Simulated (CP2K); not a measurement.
**C2H4F2 (1,1-difluoroethane): PBE0/TZV2P-MOLOPT-PBE0-GTH (core potential)**

What is the energy change on altering one bond length of C2H4F2 (1,1-difluoroethane) at PBE0/TZV2P-MOLOPT-PBE0-GTH (core potential)? 

The calculation is run with CP2K 2026.2.

1 further run of the same task is left out (set aside as unsound or not needed).

**Measured values to compare with.**

NIST CCCBDB quotes, for the gas: dipole moment 2.27 D.

The results are compared with them further down.

## Step 1: The system as given

C2H4F2 has 8 atoms, charge 0, and is taken as a singlet. As SMILES, `CC(F)F`. Geometry: relaxed at PBE0-D4/def2-TZVP.

Bond lengths: C1–C2 1.497 Å, C2–F3 1.361 Å, C2–F4 1.361 Å, C1–H5 1.091 Å, C1–H6 1.091 Å, C1–H7 1.090 Å, C2–H8 1.095 Å. Some angles: C1–C2–F3 110.3°, C1–C2–F4 110.3°, F3–C2–F4 107.0°, C1–C2–H8 114.0°, F3–C2–H8 107.5°, F4–C2–H8 107.5°, C2–C1–H5 109.4°, C2–C1–H6 109.9°, C2–C1–H7 109.9°, H5–C1–H6 109.3°.

## Step 2: A single-point energy at PBE0/TZV2P-MOLOPT-PBE0-GTH (core potential)

Input file run.inp:

```
&global
  project_name run
  run_type ENERGY
  print_level MEDIUM
&end

&force_eval
  method QS
  &dft
    basis_set_file_name BASIS_MOLOPT_UZH
    basis_set_file_name BASIS_ADMM_UZH
    potential_file_name POTENTIAL_UZH
    &qs
      method GPW
      eps_default 1.0E-10
    &end
    &mgrid
      cutoff 400
      rel_cutoff 50
      ngrids 4
    &end
    &poisson
      periodic NONE
      poisson_solver MULTIPOLE
    &end
    &scf
      scf_guess ATOMIC
      eps_scf 1.0E-06
      max_scf 80
      added_mos 3
      &diagonalization
        algorithm STANDARD
      &end
      &mixing
        method DIRECT_P_MIXING
        alpha 0.4
      &end
    &end
    &xc
      &xc_functional
        &pbe
          scale_x 0.75
          scale_c 1.0
        &end
      &end
      # exact exchange
      &hf
        fraction 0.25
        &screening
          eps_schwarz 1.0E-09
        &end
        &memory
          max_memory 1050
        &end
      &end
    &end
    &auxiliary_density_matrix_method
      admm_type ADMMS
      exch_correction_func PBEX
    &end
    &print
      &moments
        periodic F
        reference COM
        max_moment 1
      &end
      &mo ON
        energies T
        occupation_numbers T
        ndigits 6
        &each
          qs_scf 0
        &end
        add_last NUMERIC
      &end
      &hirshfeld OFF
      &end
    &end
  &end
  &subsys
    &cell
      abc 9 9.4 9.3
      periodic NONE
    &end
    &coord
      C      4.515650     5.504000     4.788350
      C      4.460350     4.008200     4.756850
      F      5.437850     3.483000     5.544150
      F      4.680550     3.554300     3.493150
      H      5.493750     5.838300     4.439650
      H      4.355150     5.859200     5.806850
      H      3.741350     5.917000     4.141050
      H      3.506250     3.590000     5.094550
    &end
    &kind C
      basis_set ORB TZV2P-MOLOPT-PBE0-GTH-q4
      basis_set AUX_FIT admm-tzp-q4
      potential GTH-PBE0-q4
    &end
    &kind F
      basis_set ORB TZV2P-MOLOPT-PBE0-GTH-q7
      basis_set AUX_FIT admm-tzp-q7
      potential GTH-PBE0-q7
    &end
    &kind H
      basis_set ORB TZV2P-MOLOPT-PBE0-GTH-q1
      basis_set AUX_FIT admm-tzp-q1
      potential GTH-PBE0-q1
    &end
  &end
&end
```

Launch:

```bash
OMP_NUM_THREADS=1 cp2k.psmp run.inp > run.out
```

Standard output:

```text
CP2K| version string:                                       CP2K version 2026.2
[...]
 GLOBAL| Method name                                                        CP2K
[...]
 GLOBAL| Run type                                                         ENERGY
[...]
 DFT| Spin restricted Kohn-Sham (RKS) calculation                            RKS
 DFT| Multiplicity                                                             1
[...]
 DFT| Charge                                                                   0
[...]
 FUNCTIONAL| PBE:
 QS| Method:                                                                 GPW
[...]
 QS| Density cutoff [a.u.]:                                                200.0
[...]
 QS| Relative density cutoff [a.u.]:                                        25.0
[...]
                             - Atoms:                                          8
[...]
                             - Spherical basis functions:                    172
[...]
 Number of electrons:                                                         26
[...]
     1 P_Mix/Diag. 0.40E+00    3.6     1.97667362       -59.2704655472 -5.93E+01
[...]
    14 DIIS/Diag.  0.12E-05    2.3     0.00000042       -62.1710218874 -7.80E-12
  *** SCF run converged in    14 steps ***
[...]
  Overlap energy of the core charge distribution:               0.00000137754244
  Self energy of the core charge distribution:               -163.35575773768988
  Core Hamiltonian energy:                                     46.70859779832541
  Hartree energy:                                              68.69861138585296
  Exchange-correlation energy:                                -10.92714575639824
  Hartree-Fock Exchange energy:                                -3.29532895506927
  Total energy:                                               -62.17102188743659
[...]
                     Mulliken Population Analysis
 #  Atom  Element  Kind  Atomic population                           Net charge
       1     C        1          4.130242                             -0.130242
       2     C        1          3.607243                              0.392757
       3     F        2          7.261945                             -0.261945
       4     F        2          7.262083                             -0.262083
       5     H        3          0.928055                              0.071945
       6     H        3          0.931948                              0.068052
       7     H        3          0.931953                              0.068047
       8     H        3          0.946531                              0.053469
 # Total charge                             26.000000                 -0.000000
[...]
  Dipole moment [Debye]
    X= -0.1436932E+01 Y=  0.1643303E+01 Z=  0.5877500E+00  Total=      2.2606786
 ENERGY| Total FORCE_EVAL ( QS ) energy [hartree]            -62.171021887436588
[...]
```

It took 35 s on 1 thread of Arm Neoverse V1, shared host; peak memory 0.88 GiB.

## Step 3: The distorted shape at the same level

Input file molecule.xyz:

```xyz
8

C      0.480309     0.986682    -0.145536
C      0.425009    -0.509118    -0.177036
F      1.402509    -1.034318     0.610264
F      0.645209    -0.963018    -1.440736
H      1.458409     1.320982    -0.494236
H      0.319809     1.341882     0.872964
H     -0.293991     1.399682    -0.792836
H     -1.006100    -1.136400     0.329500
```

Input file mol.inp:

```
&GLOBAL
  PROJECT mol
  RUN_TYPE ENERGY
  PRINT_LEVEL MEDIUM
&END GLOBAL
&FORCE_EVAL
  METHOD QUICKSTEP
  &DFT
    BASIS_SET_FILE_NAME BASIS_MOLOPT_UZH
    BASIS_SET_FILE_NAME BASIS_ADMM_UZH
    POTENTIAL_FILE_NAME POTENTIAL_UZH
    CHARGE 0
    MULTIPLICITY 1
    &QS
      METHOD GPW
      EPS_DEFAULT 1.0E-10
    &END QS
    &MGRID
      CUTOFF 400
      REL_CUTOFF 50
      NGRIDS 4
    &END MGRID
    &POISSON
      PERIODIC NONE
      POISSON_SOLVER MULTIPOLE
    &END POISSON
    &SCF
      SCF_GUESS ATOMIC
      EPS_SCF 1.0E-06
      MAX_SCF 150
      ADDED_MOS 5
      &DIAGONALIZATION
        ALGORITHM STANDARD
      &END DIAGONALIZATION
      &MIXING
        METHOD DIRECT_P_MIXING
        ALPHA 0.4
      &END MIXING
    &END SCF
    &XC
      &XC_FUNCTIONAL
        &PBE
          SCALE_X 0.75
          SCALE_C 1.0
        &END PBE
      &END XC_FUNCTIONAL
      &HF
        FRACTION 0.25
        &SCREENING
          EPS_SCHWARZ 1.0E-09
          SCREEN_ON_INITIAL_P F
        &END SCREENING
        &INTERACTION_POTENTIAL
          POTENTIAL_TYPE COULOMB
        &END INTERACTION_POTENTIAL
        &MEMORY
          MAX_MEMORY 1050
        &END MEMORY
      &END HF
    &END XC
    &AUXILIARY_DENSITY_MATRIX_METHOD
      ADMM_TYPE ADMMS
      EXCH_CORRECTION_FUNC PBEX
    &END AUXILIARY_DENSITY_MATRIX_METHOD
    &PRINT
      &MOMENTS
        PERIODIC F
        REFERENCE COM
        MAX_MOMENT 1
      &END MOMENTS
      &MO ON
        ENERGIES T
        OCCUPATION_NUMBERS T
        NDIGITS 6
        &EACH
          QS_SCF 0
        &END EACH
        ADD_LAST NUMERIC
      &END MO
      &HIRSHFELD OFF
      &END HIRSHFELD
    &END PRINT
  &END DFT
  &SUBSYS
    &CELL
      ABC [angstrom] 9.5 9.5 9.3
      PERIODIC NONE
    &END CELL
    &TOPOLOGY
      COORD_FILE_NAME molecule.xyz
      COORD_FILE_FORMAT XYZ
      &CENTER_COORDINATES
      &END CENTER_COORDINATES
    &END TOPOLOGY
    &KIND C
      BASIS_SET ORB TZV2P-MOLOPT-PBE0-GTH-q4
      BASIS_SET AUX_FIT admm-tzp-q4
      POTENTIAL GTH-PBE0-q4
    &END KIND
    &KIND F
      BASIS_SET ORB TZV2P-MOLOPT-PBE0-GTH-q7
      BASIS_SET AUX_FIT admm-tzp-q7
      POTENTIAL GTH-PBE0-q7
    &END KIND
    &KIND H
      BASIS_SET ORB TZV2P-MOLOPT-PBE0-GTH-q1
      BASIS_SET AUX_FIT admm-tzp-q1
      POTENTIAL GTH-PBE0-q1
    &END KIND
  &END SUBSYS
&END FORCE_EVAL
```

Launch:

```bash
OMP_NUM_THREADS=1 cp2k.psmp -i mol.inp > mol.out 2>&1
```

Standard output, cut to the lines that bear on the results:

```text
CP2K| version string:                                       CP2K version 2026.2
[...]
 GLOBAL| Method name                                                        CP2K
[...]
 GLOBAL| Run type                                                         ENERGY
[...]
 DFT| Spin restricted Kohn-Sham (RKS) calculation                            RKS
 DFT| Multiplicity                                                             1
[...]
 DFT| Charge                                                                   0
[...]
 FUNCTIONAL| PBE:
 QS| Method:                                                                 GPW
[...]
 QS| Density cutoff [a.u.]:                                                200.0
[...]
 QS| Relative density cutoff [a.u.]:                                        25.0
[...]
                             - Atoms:                                          8
[...]
                             - Spherical basis functions:                    172
[...]
 Number of electrons:                                                         26
[...]
     1 P_Mix/Diag. 0.40E+00    3.6     2.02439489       -59.2571829040 -5.93E+01
[...]
    17 DIIS/Diag.  0.90E-06    2.3     0.00000024       -62.0970403091 -3.60E-11
  *** SCF run converged in    17 steps ***
[...]
  Overlap energy of the core charge distribution:               0.00000106908059
  Self energy of the core charge distribution:               -163.35575773768988
  Core Hamiltonian energy:                                     46.31254531738656
  Hartree energy:                                              69.01421215914257
  Exchange-correlation energy:                                -10.81679198064447
  Hartree-Fock Exchange energy:                                -3.25124913641649
  Total energy:                                               -62.09704030914112
[...]
                     Mulliken Population Analysis
 #  Atom  Element  Kind  Atomic population                           Net charge
       1     C        1          4.120418                             -0.120418
       2     C        1          3.692275                              0.307725
       3     F        2          7.225117                             -0.225117
[...]
  Dipole moment [Debye]
    X= -0.8189578E+00 Y=  0.1893630E+01 Z=  0.3693997E+00  Total=      2.0959446
 ENERGY| Total FORCE_EVAL ( QS ) energy [hartree]            -62.097040309141121
[...]
```

Run time: 41 s. Hardware: 1 thread of Arm Neoverse V1, shared host; peak memory 0.89 GiB.

## Step 4: What came out

At PBE0/TZV2P-MOLOPT-PBE0-GTH (core potential):

| quantity | value |
| --- | --- |
| first shape: total energy | -62.17102 Eh |
| first shape: dipole moment | 2.26 D |
| first shape: HOMO energy | -9.64 eV |
| first shape: LUMO energy | 2.81 eV |
| first shape: HOMO–LUMO gap | 12.45 eV |
| distorted shape: total energy | -62.09704 Eh |
| distorted shape: dipole moment | 2.10 D |
| distorted shape: HOMO energy | -8.65 eV |
| distorted shape: LUMO energy | -0.21 eV |
| distorted shape: HOMO–LUMO gap | 8.44 eV |
| energy change with the C2–H8 bond stretched from 1.095 to 1.643 Å | 2.013 eV |

With the C2–H8 bond stretched from 1.095 to 1.643 Å the energy rises by 2.01 eV (194 kJ/mol). The measured dipole moment is 2.27 D (NIST CCCBDB); the computed value is within 0.01 D.
